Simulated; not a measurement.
# CHP (singlet): from Hartree-Fock to the top rungs at scale of all distances = 1.715, 6-31G, part 2 of 2

Gaussian basis; 6-31G, core rule «outside noble gas», up to 6 orbitals frozen.

### Step 11. CASSCF and MRCISD+Q, 2 electrons in 2 orbitals

Contents of in.yaml:

```yaml
crystal:
  periodic: [false, false, false]
  atoms:
    - {symbol: C, position_ang: [0.000000, 0.000000, 2.636298]}
    - {symbol: P, position_ang: [0.000000, 0.000000, -0.100328]}
    - {symbol: H, position_ang: [0.000000, 0.000000, -2.535970]}
basis:
  gaussian: {orbitals: 6-31G}
correlation: {method: fic_mrcisd_q, electrons: outside_noble_gas, active_space: {window: {electrons: 2, orbitals: 2}}}
```

Launch:

```bash
$ dft run in.yaml --threads 1 --pin off --events-out ev --progress --plain --max-ram 2393MiB
```

Output:

```text
Functional definition: HF
  name "HF"
  cite "Fock, Z. Phys. 61, 126 (1930) doi:10.1007/BF01340294"
  parent pbe
  exchange = exact_x
  correlation = 0
299 factors; integrals over basis functions are off by at most 1.5e-4 eV
mean field evaluation 1: about -10289.1829 eV, gradient 3.9e1 eV
mean field evaluation 2: about -10289.1830 eV, gradient 3.9e1 eV
mean field evaluation 4: about -10277.9702 eV, gradient 8.4e1 eV
mean field evaluation 8: about -10301.0046 eV, gradient 1.2e0 eV
mean field evaluation 16: about -10303.7581 eV, gradient 2.3e-6 eV
mean field evaluation 32: about -10296.8708 eV, gradient 7.5e0 eV
mean field evaluation 64: about -10303.4599 eV, gradient 4.6e-4 eV
mean field evaluation 96: about -10303.7532 eV, gradient 3.8e-1 eV
mean field evaluation 128: about -10303.4635 eV, gradient 2.7e-2 eV
mean field evaluation 160: about -10303.4611 eV, gradient 8.4e-3 eV
mean field evaluation 192: about -10296.5967 eV, gradient 7.3e0 eV
mean field evaluation 224: about -10301.0258 eV, gradient 1.3e0 eV
mean field -10303.75809920 eV, -378.6561260074 hartree, gradient 2.9e-6 eV, S^2 0.000000; 18 other end points of the search recorded, 0 dependent functions left out; unrestricted orbitals would lower it
[... 1 line left out ...]
state -10305.46751790 eV, -378.7189459860 hartree
contracted CI cycle   1: correlation 0.00000000 eV, 0.0000000000 hartree, residual 1.04e1 eV
contracted CI cycle   2: correlation -3.05084269 eV, -0.1121164010 hartree, residual 2.84e0 eV
contracted CI cycle   3: correlation -3.33761645 eV, -0.1226551421 hartree, residual 1.39e0 eV
contracted CI cycle   4: correlation -3.40601376 eV, -0.1251686970 hartree, residual 6.64e-1 eV
contracted CI cycle   5: correlation -3.42830020 eV, -0.1259877086 hartree, residual 4.61e-1 eV
contracted CI cycle   6: correlation -3.44081249 eV, -0.1264475267 hartree, residual 4.03e-1 eV
contracted CI cycle   7: correlation -3.45032792 eV, -0.1267972124 hartree, residual 3.08e-1 eV
contracted CI cycle   8: correlation -3.45470487 eV, -0.1269580624 hartree, residual 1.91e-1 eV
contracted CI cycle   9: correlation -3.45666561 eV, -0.1270301182 hartree, residual 1.45e-1 eV
contracted CI cycle  10: correlation -3.45792786 eV, -0.1270765051 hartree, residual 1.09e-1 eV
contracted CI cycle  11: correlation -3.45841990 eV, -0.1270945872 hartree, residual 5.70e-2 eV
contracted CI cycle  12: correlation -3.45853931 eV, -0.1270989755 hartree, residual 2.69e-2 eV
contracted CI cycle  13: correlation -3.45857496 eV, -0.1271002854 hartree, residual 1.98e-2 eV
contracted CI cycle  14: correlation -3.45859336 eV, -0.1271009615 hartree, residual 1.44e-2 eV
contracted CI cycle  15: correlation -3.45860123 eV, -0.1271012508 hartree, residual 7.71e-3 eV
contracted CI cycle  16: correlation -3.45860368 eV, -0.1271013409 hartree, residual 4.50e-3 eV
contracted CI cycle  17: correlation -3.45860455 eV, -0.1271013728 hartree, residual 2.60e-3 eV
contracted CI cycle  18: correlation -3.45860483 eV, -0.1271013833 hartree, residual 1.44e-3 eV
contracted CI cycle  19: correlation -3.45860491 eV, -0.1271013862 hartree, residual 7.32e-4 eV
contracted CI cycle  20: correlation -3.45860493 eV, -0.1271013869 hartree, residual 3.63e-4 eV
state -10305.46751790 eV, -378.7189459860 hartree; corrected -10309.74504459 eV, -378.8761421924 hartree
state -10305.40256345 eV, -378.7165589540 hartree
contracted CI cycle   1: correlation 0.00000000 eV, 0.0000000000 hartree, residual 9.64e0 eV
contracted CI cycle   2: correlation -2.46318693 eV, -0.0905204500 hartree, residual 2.20e0 eV
contracted CI cycle   3: correlation -2.64556742 eV, -0.0972228093 hartree, residual 1.23e0 eV
contracted CI cycle   4: correlation -2.76283674 eV, -0.1015323774 hartree, residual 1.56e0 eV
contracted CI cycle   5: correlation -3.11296405 eV, -0.1143993188 hartree, residual 2.51e0 eV
contracted CI cycle   6: correlation -2.04341453 eV, -0.0750940990 hartree, residual 2.70e0 eV
contracted CI cycle   7: correlation -2.28842825 eV, -0.0840981869 hartree, residual 1.48e0 eV
[... 542 lines left out ...]
contracted CI cycle 256: correlation -3.35488105 eV, -0.1232896046 hartree, residual 4.90e-1 eV
contracted CI cycle 257: correlation -3.37372508 eV, -0.1239821097 hartree, residual 6.32e-1 eV
contracted CI cycle 258: correlation -3.43067615 eV, -0.1260750232 hartree, residual 1.39e0 eV
contracted CI cycle 259: correlation -3.57576768 eV, -0.1314070386 hartree, residual 1.15e0 eV
contracted CI cycle 260: correlation -3.23222658 eV, -0.1187821361 hartree, residual 1.60e0 eV
contracted CI cycle 261: correlation -3.30345169 eV, -0.1213996105 hartree, residual 6.60e-1 eV
contracted CI cycle 262: correlation -3.32337062 eV, -0.1221316175 hartree, residual 4.04e-1 eV
contracted CI cycle 263: correlation -3.32949464 eV, -0.1223566711 hartree, residual 2.38e-1 eV
contracted CI cycle 264: correlation -3.33225664 eV, -0.1224581728 hartree, residual 1.94e-1 eV
contracted CI cycle 265: correlation -3.33422335 eV, -0.1225304482 hartree, residual 1.68e-1 eV
contracted CI cycle 266: correlation -3.33618030 eV, -0.1226023645 hartree, residual 1.96e-1 eV
contracted CI cycle 267: correlation -3.33921679 eV, -0.1227139535 hartree, residual 3.27e-1 eV
contracted CI cycle 268: correlation -3.56418179 eV, -0.1309812648 hartree, residual 2.13e0 eV
contracted CI cycle 269: correlation -3.32897200 eV, -0.1223374645 hartree, residual 2.16e-1 eV
contracted CI cycle 270: correlation -3.33052002 eV, -0.1223943531 hartree, residual 1.18e-1 eV
contracted CI cycle 271: correlation 1.87525578 eV, 0.0689143788 hartree, residual 1.31e1 eV
contracted CI cycle 272: correlation -3.13000715 eV, -0.1150256412 hartree, residual 2.99e0 eV
contracted CI cycle 273: correlation -3.47141277 eV, -0.1275720664 hartree, residual 1.46e0 eV
contracted CI cycle 274: correlation -3.55586053 eV, -0.1306754644 hartree, residual 8.39e-1 eV
contracted CI cycle 275: correlation -3.60891978 eV, -0.1326253557 hartree, residual 8.67e-1 eV
contracted CI cycle 276: correlation -3.64834614 eV, -0.1340742477 hartree, residual 7.59e-1 eV
contracted CI cycle 277: correlation -3.67856490 eV, -0.1351847668 hartree, residual 6.18e-1 eV
contracted CI cycle 278: correlation -3.70853203 eV, -0.1362860384 hartree, residual 7.39e-1 eV
contracted CI cycle 279: correlation 5.26508274 eV, 0.1934882220 hartree, residual 1.44e1 eV
contracted CI cycle 280: correlation -2.78258812 eV, -0.1022582273 hartree, residual 3.12e0 eV
contracted CI cycle 281: correlation -3.10922730 eV, -0.1142619959 hartree, residual 1.67e0 eV
contracted CI cycle 282: correlation -3.20939699 eV, -0.1179431641 hartree, residual 9.07e-1 eV
contracted CI cycle 283: correlation -3.24848042 eV, -0.1193794535 hartree, residual 5.98e-1 eV
contracted CI cycle 284: correlation -3.27206510 eV, -0.1202461747 hartree, residual 6.16e-1 eV
contracted CI cycle 285: correlation -3.29421938 eV, -0.1210603293 hartree, residual 6.00e-1 eV
contracted CI cycle 286: correlation -3.31368713 eV, -0.1217757561 hartree, residual 5.22e-1 eV
contracted CI cycle 287: correlation -3.33546136 eV, -0.1225759443 hartree, residual 7.44e-1 eV
contracted CI cycle 288: correlation -3.39025583 eV, -0.1245896037 hartree, residual 1.19e0 eV
contracted CI cycle 289: correlation -3.53775746 eV, -0.1300101886 hartree, residual 1.59e0 eV
contracted CI cycle 290: correlation -3.21658100 eV, -0.1182071716 hartree, residual 1.30e0 eV
contracted CI cycle 291: correlation -3.27434881 eV, -0.1203300992 hartree, residual 6.44e-1 eV
contracted CI cycle 292: correlation -3.29132793 eV, -0.1209540705 hartree, residual 3.76e-1 eV
contracted CI cycle 293: correlation -3.29742581 eV, -0.1211781634 hartree, residual 2.36e-1 eV
contracted CI cycle 294: correlation -3.30032073 eV, -0.1212845496 hartree, residual 1.97e-1 eV
contracted CI cycle 295: correlation -3.30223010 eV, -0.1213547178 hartree, residual 1.72e-1 eV
contracted CI cycle 296: correlation -3.30410787 eV, -0.1214237248 hartree, residual 1.71e-1 eV
contracted CI cycle 297: correlation -3.30703148 eV, -0.1215311653 hartree, residual 2.51e-1 eV
contracted CI cycle 298: correlation -3.31485379 eV, -0.1218186299 hartree, residual 5.25e-1 eV
contracted CI cycle 299: correlation -3.42526315 eV, -0.1258760989 hartree, residual 1.33e0 eV
contracted CI cycle 300: correlation -3.28707369 eV, -0.1207977300 hartree, residual 4.79e-1 eV
state -10304.35677966 eV, -378.6781271085 hartree; corrected -10312.16067653 eV, -378.9649150288 hartree
state -10304.20405464 eV, -378.6725145678 hartree; corrected -10310.34203794 eV, -378.8980812934 hartree
the orbitals are reached from a further start. From the first start the search ends at -10305.40255325 eV, -378.7165585790 hartree
WARN: the results are in doubt because another end's mean lies 1.263 eV lower, and its corrected mean 0.597 eV higher
Total energy: -10310.34203794 eV, -378.8980812934 hartree
In doubt: another end's mean lies 1.263 eV lower, and its corrected mean 0.597 eV higher
```

Wall time 2.9 s (1 thread of Arm Neoverse V2, shared host).

From the report: 2 determinants; active occupations 1.32, 0.68. Mind the lines of doubt at the end of the log.

### Step 12. CASSCF and NEVPT2, 2 electrons in 2 orbitals

Edit in.yaml of step 11 so:

```diff
@@ -8,2 +8,2 @@
   gaussian: {orbitals: 6-31G}
-correlation: {method: fic_mrcisd_q, electrons: outside_noble_gas, active_space: {window: {electrons: 2, orbitals: 2}}}
+correlation: {method: sc_nevpt2, electrons: outside_noble_gas, active_space: {window: {electrons: 2, orbitals: 2}}}
```

Same command.

Output (excerpt; [...] marks lines left out):

```text
Functional definition: HF
  name "HF"
  cite "Fock, Z. Phys. 61, 126 (1930) doi:10.1007/BF01340294"
  parent pbe
[...]
299 factors; integrals over basis functions are off by at most 1.5e-4 eV
[...]
mean field -10303.75809920 eV, -378.6561260074 hartree, gradient 2.9e-6 eV, S^2 0.000000; 18 other end points of the search recorded, 0 dependent functions left out; unrestricted orbitals would lower it
reference -10303.75809920 eV, -378.6561260074 hartree; 11, 11 occupied and 13, 13 virtual orbitals, 299 factors
state -10305.46751790 eV, -378.7189459860 hartree
state -10305.46751790 eV, -378.7189459860 hartree; corrected -10308.00586740 eV, -378.8122286098 hartree
state -10305.40256345 eV, -378.7165589540 hartree
state -10305.40256345 eV, -378.7165589540 hartree; corrected -10307.23120465 eV, -378.7837602785 hartree
state -10305.46751790 eV, -378.7189459860 hartree; corrected -10308.00586740 eV, -378.8122286098 hartree
state -10304.20405464 eV, -378.6725145678 hartree
state -10304.20405464 eV, -378.6725145678 hartree; corrected -10306.68426235 eV, -378.7636605199 hartree
state -10305.46751790 eV, -378.7189459860 hartree; corrected -10308.00586740 eV, -378.8122286098 hartree
state -10304.35677966 eV, -378.6781271085 hartree
state -10304.35677966 eV, -378.6781271085 hartree; corrected -10306.68652098 eV, -378.7637435230 hartree
state -10305.46751790 eV, -378.7189459860 hartree; corrected -10308.00586740 eV, -378.8122286098 hartree
[...]
Total energy: -10308.00586740 eV, -378.8122286098 hartree
```

It took 1.1 s on 1 thread of Arm Neoverse V2, shared host.

From the report: 2 determinants; active occupations 1.00, 1.00.

### Step 13. CASSCF and MRCISD+Q, 10 electrons in 9 orbitals

Edit in.yaml of step 12 so:

```diff
@@ -8,2 +8,2 @@
   gaussian: {orbitals: 6-31G}
-correlation: {method: sc_nevpt2, electrons: outside_noble_gas, active_space: {window: {electrons: 2, orbitals: 2}}}
+correlation: {method: fic_mrcisd_q, electrons: outside_noble_gas, active_space: {window: {electrons: 10, orbitals: 9}, shells: [{species: C, l: s, shell: 2}, {species: C, l: p, shell: 2}, {species: H, l: s, shell: 1}, {species: P, l: s, shell: 3}, {species: P, l: p, shell: 3}]}}
```

Same command.

Output (excerpt; [...] marks lines left out):

```text
Functional definition: HF
  name "HF"
  cite "Fock, Z. Phys. 61, 126 (1930) doi:10.1007/BF01340294"
  parent pbe
[...]
496 factors; integrals over basis functions are off by at most 4.9e-8 eV
[...]
mean field -10303.75821320 eV, -378.6561301969 hartree, gradient 2.9e-6 eV, S^2 0.000000; 18 other end points of the search recorded, 0 dependent functions left out; unrestricted orbitals would lower it
reference -10303.75821320 eV, -378.6561301969 hartree; 11, 11 occupied and 13, 13 virtual orbitals, 496 factors
state -10310.45078066 eV, -378.9020775148 hartree
contracted CI cycle   1: correlation 0.00000000 eV, 0.0000000000 hartree, residual 7.14e0 eV
contracted CI cycle   2: correlation -1.07676770 eV, -0.0395704833 hartree, residual 1.47e0 eV
contracted CI cycle   3: correlation -1.12185924 eV, -0.0412275668 hartree, residual 2.77e-1 eV
contracted CI cycle   4: correlation -1.12343625 eV, -0.0412855208 hartree, residual 7.08e-2 eV
contracted CI cycle   5: correlation -1.12352566 eV, -0.0412888064 hartree, residual 1.91e-2 eV
contracted CI cycle   6: correlation -1.12353245 eV, -0.0412890558 hartree, residual 4.41e-3 eV
contracted CI cycle   7: correlation -1.12353283 eV, -0.0412890700 hartree, residual 1.04e-3 eV
state -10310.45078066 eV, -378.9020775148 hartree; corrected -10311.60452647 eV, -378.9444768911 hartree
Total energy: -10311.60452647 eV, -378.9444768911 hartree
Checks for a lower state left out: starts, orbital_swaps
```

It took 5 s on 1 thread of Arm Neoverse V2, shared host; peak memory 0.32 GiB.

From the report: 4,076 determinants; active occupations 1.99, 1.95, 1.63, 1.26, 1.26, 0.74, 0.74, 0.36, 0.06.

### Step 14. CASSCF and NEVPT2, 10 electrons in 9 orbitals

Contents of in.yaml:

```yaml
crystal:
  periodic: [false, false, false]
  atoms:
    - {symbol: C, position_ang: [0.000000, 0.000000, 2.636298]}
    - {symbol: P, position_ang: [0.000000, 0.000000, -0.100328]}
    - {symbol: H, position_ang: [0.000000, 0.000000, -2.535970]}
basis:
  gaussian: {orbitals: 6-31G}
correlation: {method: sc_nevpt2, electrons: outside_noble_gas, active_space: {window: {electrons: 10, orbitals: 9}, shells: [{species: C, l: s, shell: 2}, {species: C, l: p, shell: 2}, {species: H, l: s, shell: 1}, {species: P, l: s, shell: 3}, {species: P, l: p, shell: 3}]}}
```

Same command.

Output (excerpt; [...] marks lines left out):

```text
Functional definition: HF
  name "HF"
  cite "Fock, Z. Phys. 61, 126 (1930) doi:10.1007/BF01340294"
  parent pbe
[...]
496 factors; integrals over basis functions are off by at most 4.9e-8 eV
[...]
mean field -10303.75821320 eV, -378.6561301969 hartree, gradient 2.9e-6 eV, S^2 0.000000; 18 other end points of the search recorded, 0 dependent functions left out; unrestricted orbitals would lower it
reference -10303.75821320 eV, -378.6561301969 hartree; 11, 11 occupied and 13, 13 virtual orbitals, 496 factors
state -10310.45078066 eV, -378.9020775148 hartree
state -10310.45078066 eV, -378.9020775148 hartree; corrected -10311.23388443 eV, -378.9308560474 hartree
Total energy: -10311.23388443 eV, -378.9308560474 hartree
Checks for a lower state left out: starts, orbital_swaps
```

Run time: 3.9 s. Hardware: 1 thread of Arm Neoverse V2, shared host.

From the report: 4,076 determinants; active occupations 1.99, 1.95, 1.63, 1.26, 1.26, 0.74, 0.74, 0.36, 0.06.

### Step 15. Full CI

Contents of in.yaml:

```yaml
crystal:
  periodic: [false, false, false]
  atoms:
    - {symbol: C, position_ang: [0.000000, 0.000000, 2.636298]}
    - {symbol: P, position_ang: [0.000000, 0.000000, -0.100328]}
    - {symbol: H, position_ang: [0.000000, 0.000000, -2.535970]}
basis:
  gaussian: {orbitals: 6-31G}
correlation: {method: fci, electrons: outside_noble_gas}
```

Launched as before.

Output (excerpt; [...] marks lines left out):

```text
Functional definition: HF
  name "HF"
  cite "Fock, Z. Phys. 61, 126 (1930) doi:10.1007/BF01340294"
  parent pbe
[...]
496 factors; integrals over basis functions are off by at most 4.9e-8 eV
[...]
mean field -10303.75821320 eV, -378.6561301969 hartree, gradient 2.9e-6 eV, S^2 0.000000; 18 other end points of the search recorded, 0 dependent functions left out; unrestricted orbitals would lower it
[...]
determinant -10303.75821320 eV, -378.6561301969 hartree, with singles and doubles -10308.06511607 eV, -378.8144059581 hartree
determinant -10303.46000606 eV, -378.6451712866 hartree, with singles and doubles -10307.72201227 eV, -378.8017971260 hartree
determinant -10301.03254561 eV, -378.5559637604 hartree, with singles and doubles -10309.22250980 eV, -378.8569393932 hartree
unrestricted determinant -10307.64997597 eV, -378.7991498409 hartree, S^2 2.5789
6 core orbitals not correlated: weight in the atoms' cores, before any rotation towards them, 1.000 or more for the frozen orbitals, at most 0.000 for the correlated occupied ones
reference -10303.75821320 eV, -378.6561301969 hartree; 5, 5 occupied and 13, 13 virtual orbitals, 496 factors
state -10311.62314882 eV, -378.9451612500 hartree
6 core orbitals not correlated: weight in the atoms' cores, before any rotation towards them, 1.000 or more for the frozen orbitals, at most 0.000 for the correlated occupied ones
state -10311.62463773 eV, -378.9452159665 hartree
Total energy: -10311.62463773 eV, -378.9452159665 hartree
```

Run time: 7.4 min. Hardware: 1 thread of Arm Neoverse V2, shared host; peak memory 1.7 GiB.

From the report: 18,367,552 determinants, symmetry A1.

### Step 16. Natural occupations

Natural occupations of the FCI state about the gap (report; correlated orbitals 1 to 10): 1.979, 1.938, 1.647, 1.292, 1.292, 0.702, 0.702, 0.336, 0.069, 0.010. The count of effectively unpaired electrons, Σ n²(2 − n)², is 4.02; a single determinant of this spin has 0.

### Step 17. The ladder

The yardstick is full CI for this spin, exact in this basis with these frozen cores. Rows without a time come out of other runs: HF, MP2 and CCSD of CCSD(T), CCSDT of CCSDT(Q), CASSCF and MRCISD of the multireference runs.

Differences are taken before rounding.

| method | energy from the lowest RHF (meV) | from FCI (meV) | time |
| --- | --- | --- | --- |
| UHF | -5700.7 | +2165.8 |  |
| RMP2 | -7589.4 | +277.1 |  |
| UMP2 | -6814.5 | +1052.0 |  |
| CISD | -4380.6 | +3486.0 | 0.78 s |
| RCCSD | -8276.8 | -410.2 |  |
| UCCSD | -7656.2 | +210.3 |  |
| RCCSD(T) | -10042.9 | -2176.3 | 1.6 s |
| UCCSD(T) | -7723.8 | +142.7 | 4.1 s |
| BCCD(T) | -10151.4 | -2284.9 | 1.8 s |
| RCCSDT | -8950.8 | -1084.3 |  |
| UCCSDT | -7799.7 | +66.9 |  |
| CISDTQ | -7494.0 | +372.5 | 6 s |
| RCCSDT(Q) | -6837.0 | +1029.5 | 3.2 s |
| UCCSDT(Q) | -7810.2 | +56.3 | 9.5 s |
| RCCSDTQ | -7905.6 | -39.1 | 28 s |
| CASSCF valence | -6692.7 | +1173.9 |  |
| NEVPT2 valence | -7475.8 | +390.8 | 3.9 s |
| MRCISD valence | -7816.2 | +50.3 |  |
| MRCISD+Q valence | -7846.4 | +20.1 | 5 s |
| FCI | -7866.5 | 0 | 7.4 min |

Among the levels timed on like hardware and quicker than the yardstick, those that no quicker one beats, quickest first: CISD (0.78 s, +3486.0 meV); RCCSD(T) (1.6 s, -2176.3 meV); RCCSDT(Q) (3.2 s, +1029.5 meV); NEVPT2 valence (3.9 s, +390.8 meV); UCCSD(T) (4.1 s, +142.7 meV); MRCISD+Q valence (5 s, +20.1 meV).

Not comparable, so not listed: CASSCF and MRCISD+Q, 2 electrons in 2 orbitals (they don't share determinant, frozen orbitals or solution with the rows shown, or repeat one).

Left out of the table: CASSCF pair, NEVPT2 pair (the active space lost an orbital or holds another state than full CI finds).

Left out of the table: RHF (another determinant or state than the rows shown).

The program flags RCCSD(T), BCCD(T), RCCSDT(Q), RCCSDTQ as in doubt (see the logs), so those rows may rest on another solution; read them beside their warnings.

### Step 18. Results

What follows sums up all 2 parts.

| quantity | value |
| --- | --- |
| FCI from the RHF energy | -7.8665 eV |
| RMP2 from FCI | +277.1 meV |
| UMP2 from FCI | +1052.0 meV |
| RCCSD from FCI | -410.2 meV |
| RCCSD(T) from FCI | -2176.3 meV |
| UCCSD(T) from FCI | +142.7 meV |
| RCCSDT(Q) from FCI | +1029.5 meV |
| UCCSDT(Q) from FCI | +56.3 meV |
| NEVPT2 valence from FCI | +390.8 meV |
| MRCISD+Q valence from FCI | +20.1 meV |
| levels within 1 kcal/mol (43 meV) | RCCSDTQ, MRCISD+Q valence |
| T1 diagnostic | 0.054 |
| effectively unpaired electrons | 4.02 |

**Reading.** RCCSD(T) lands -2176.3 meV from the yardstick (27.7 % of the correlation energy). CCSD(T) misses by -2176.3 meV on the restricted determinant and by +142.7 meV on the unrestricted one; the two need not hold the same state or core. RCCSD, RCCSD(T), BCCD(T), RCCSDT, RCCSDTQ fall below full CI, which methods that aren't variational can do. The occupations show strong static correlation (4.0 unpaired electrons where one determinant has 0). Of the multireference levels listed MRCISD+Q valence comes nearest in total energy (+20.1 meV), which doesn't show that its space is the better one. Coupled cluster took another determinant than the lowest Hartree-Fock one. These misses are within one basis, not against nature.


MRCISD+Q valence reaches 20.1 meV from the reference in 5 s, where FCI took 7.4 min; the quickest level in the cost chart, CISD, takes 0.78 s and misses by 3486.0 meV.
